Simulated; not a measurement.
**AlC₂ (doublet): correlated methods under varied settings at a displaced geometry (v2)**

What do other methods and options give for AlC₂ (doublet) at this geometry, and how long do they take?

Computed with an electronic-structure code, Gaussian basis. Level: the settings change from run to run.

25 further runs of the same task are left out: 3 for a known fault of the program, 6 that didn't finish, 16 set aside as unsound or not needed. Runs told in other sessions of the task aren't counted.

## Step 1: What is computed

The geometry is a PBE0/def2-TZVP stationary point (not a proven minimum) with its atoms shifted at random (size 0.100 Å).

3 atoms, charge 0, spin multiplicity 2.

Atoms are counted from 1 here; the program's logs count them from 0.

Bond lengths: C1–Al2 1.916 Å, Al2–C3 1.930 Å. Angles: C1–Al2–C3 172.7°.

## Step 2: CASSCF(7,5)/cc-pVDZ

Contents of in.yaml:

```yaml
crystal:
  periodic: [false, false, false]
  atoms:
    - {symbol: C, position_ang: [0.084376, 0.005225, 1.915048]}
    - {symbol: Al, position_ang: [-0.080498, 0.013599, 0.006591]}
    - {symbol: C, position_ang: [-0.003878, -0.018825, -1.921639]}
basis:
  gaussian: {orbitals: cc-pVDZ, point_charges: [{charge: 1.00, position_ang: [4.459, 0.848, -0.655]}]}
magnetization: {spin_polarized: false, initial_magnetization: 1}
correlation: {active_space: {window: {electrons: 7, orbitals: 5}}}
scf: {lower_state_search: full}
```

Command:

```
$ dft run in.yaml --threads 1 --pin off --events-out ev --progress --plain --max-ram 2393MiB
```

Log:

```text
Functional definition: HF
  name "HF"
  cite "Fock, Z. Phys. 61, 126 (1930) doi:10.1007/BF01340294"
  parent pbe
  exchange = exact_x
  correlation = 0
448 factors; integrals over basis functions are off by at most 5.6e-4 eV
mean field evaluation 1: about -8628.9911 eV, gradient 1.4e1 eV
mean field evaluation 2: about -8628.9928 eV, gradient 1.4e1 eV
mean field evaluation 4: about -8630.4408 eV, gradient 6.4e0 eV
mean field evaluation 8: about -8630.8714 eV, gradient 1.5e0 eV
mean field evaluation 16: about -8632.4388 eV, gradient 6.1e-2 eV
mean field evaluation 32: about -8632.4379 eV, gradient 5.5e-2 eV
mean field evaluation 64: about -8632.1545 eV, gradient 6.8e-2 eV
mean field evaluation 96: about -8632.4378 eV, gradient 9.6e-2 eV
mean field evaluation 128: about -8628.9912 eV, gradient 1.4e1 eV
mean field evaluation 160: about -8630.8635 eV, gradient 6.3e-4 eV
mean field evaluation 192: about -8627.6996 eV, gradient 3.8e0 eV
mean field evaluation 224: about -8632.4388 eV, gradient 3.3e-2 eV
mean field evaluation 256: about -8632.4388 eV, gradient 3.5e-2 eV
mean field -8632.43887132 eV, -317.2362772438 hartree, gradient 2.0e-6 eV, S^2 0.750000; 19 other end points of the search recorded, 0 dependent functions left out
reference -8632.43887132 eV, -317.2362772438 hartree; 13, 12 occupied and 33, 34 virtual orbitals, 448 factors
state -8633.67990277 eV, -317.2818843083 hartree
the orbitals are reached from a further start. From the first start the search ends at -8633.62865857 eV, -317.2800011187 hartree
Total energy: -8633.67990277 eV, -317.2818843083 hartree
```

It took 2.1 s on 1 thread of AMD EPYC 9R45, shared host.

From the report: 50 determinants; active occupations 2.00, 2.00, 1.35, 1.00, 0.65.

## Step 3: CISD/def2-TZVP

Contents of in.yaml:

```yaml
crystal:
  periodic: [false, false, false]
  atoms:
    - {symbol: C, position_ang: [0.084376, 0.005225, 1.915048]}
    - {symbol: Al, position_ang: [-0.080498, 0.013599, 0.006591]}
    - {symbol: C, position_ang: [-0.003878, -0.018825, -1.921639]}
basis:
  gaussian: {orbitals: def2-TZVP}
magnetization: {spin_polarized: false, initial_magnetization: 1}
correlation: {active_space: {ras: {orbitals: [5, 1, 86], electrons: 11, max_holes: 2, max_particles: 2}, fixed_orbitals: true}}
```

Same command.

Log, shortened:

```text
Functional definition: HF
  name "HF"
  cite "Fock, Z. Phys. 61, 126 (1930) doi:10.1007/BF01340294"
  parent pbe
[...]
622 factors; integrals over basis functions are off by at most 1.3e-3 eV
[...]
mean field -8632.98276691 eV, -317.2562650381 hartree, gradient 8.1e-10 eV, S^2 0.750000; 22 other end points of the search recorded, 0 dependent functions left out
reference -8632.98276691 eV, -317.2562650381 hartree; 13, 12 occupied and 86, 87 virtual orbitals, 622 factors
state -8640.89757069 eV, -317.5471287122 hartree
Total energy: -8640.89757069 eV, -317.5471287122 hartree
```

Run time: 38 s. Hardware: 1 thread of AMD EPYC 9R45, shared host; peak memory 0.56 GiB.

From the report: 257,256 determinants.

## Step 4: BCCD on ROHF/cc-pVDZ

Contents of in.yaml:

```yaml
crystal:
  periodic: [false, false, false]
  atoms:
    - {symbol: C, position_ang: [0.084376, 0.005225, 1.915048]}
    - {symbol: Al, position_ang: [-0.080498, 0.013599, 0.006591]}
    - {symbol: C, position_ang: [-0.003878, -0.018825, -1.921639]}
basis:
  gaussian: {orbitals: cc-pVDZ, fitting: {mean_field: def2-universal-jkfit}}
magnetization: {spin_polarized: false, initial_magnetization: 1}
correlation: {method: bccd, electrons: outside_noble_gas}
scf: {lower_state_search: full}
```

Launched as before.

Log, shortened:

```text
Functional definition: HF
  name "HF"
  cite "Fock, Z. Phys. 61, 126 (1930) doi:10.1007/BF01340294"
  parent pbe
[...]
278 factors; integrals over basis functions are off by at most 5.0e-2 eV
[...]
mean field -8632.35733731 eV, -317.2332809240 hartree, gradient 2.0e-6 eV, S^2 0.750000; 52 other end points of the search recorded, 0 dependent functions left out
[...]
determinant -8632.35733731 eV, -317.2332809240 hartree, with singles and doubles -8640.30640421 eV, -317.5254037446 hartree
determinant -8632.35174907 eV, -317.2330755602 hartree, with singles and doubles -8640.30408660 eV, -317.5253185742 hartree
determinant -8632.32859245 eV, -317.2322245699 hartree, with singles and doubles -8640.30883179 eV, -317.5254929566 hartree
determinant -8632.32278263 eV, -317.2320110629 hartree, with singles and doubles -8640.30644331 eV, -317.5254051817 hartree
[...]
determinant -8630.70152538 eV, -317.1724309581 hartree, with singles and doubles -8640.09757637 eV, -317.5177294631 hartree
determinant -8630.69511860 eV, -317.1721955133 hartree, with singles and doubles -8640.09604359 eV, -317.5176731344 hartree
unrestricted determinant -8635.71532556 eV, -317.3566847161 hartree, S^2 2.9076
7 core orbitals not correlated: weight in the atoms' cores, before any rotation towards them, 1.000 or more for the frozen orbitals, at most 0.000 for the correlated occupied ones
reference -8632.35174907 eV, -317.2330755602 hartree; 6, 5 occupied and 33, 34 virtual orbitals, 278 factors
second order -6.34695068 eV of doubles, -0.05628293 eV of singles
cycle   1  -7.61843403 eV  change    4.9e-1 eV  update   2.5e-1
[...]
cycle 111  -8.40384842 eV  change    4.7e-6 eV  update   7.1e-6
WARN: the results are in doubt because among natural orbitals the method converges to other amplitudes
Total energy: -8640.75559749 eV, -317.5419112933 hartree
In doubt: among natural orbitals the method converges to other amplitudes
```

It took 20 s on 1 thread of AMD EPYC 9R45, shared host.

From the report: correlation -8.4038 eV; largest double amplitude 0.08. Mind the lines of doubt at the end of the log.

## Step 5: The runs in one table

 † marks a result that the program doubts.

```csv
level,correlated,functions,energy (eV),time
"CASSCF(7,5)/cc-pVDZ (beside a point charge)",,46,-8633.6799,2.1 s
CISD/def2-TZVP,outside noble gas,99,-8640.8976,38 s
BCCD on ROHF/cc-pVDZ †,outside noble gas,46,-8640.7556,20 s
```

## Step 6: Results

| quantity | value |
| --- | --- |
| runs | 3 |
| quickest | CASSCF(7,5)/cc-pVDZ (beside a point charge), 2.1 s |
| slowest | CISD/def2-TZVP, 38 s |

What this shows: Total energies in different bases, with other cores or another treatment of relativity can't be set against each other. CISD/def2-TZVP took 18 times as long as CASSCF(7,5)/cc-pVDZ (beside a point charge); the jobs differ in more than the method.
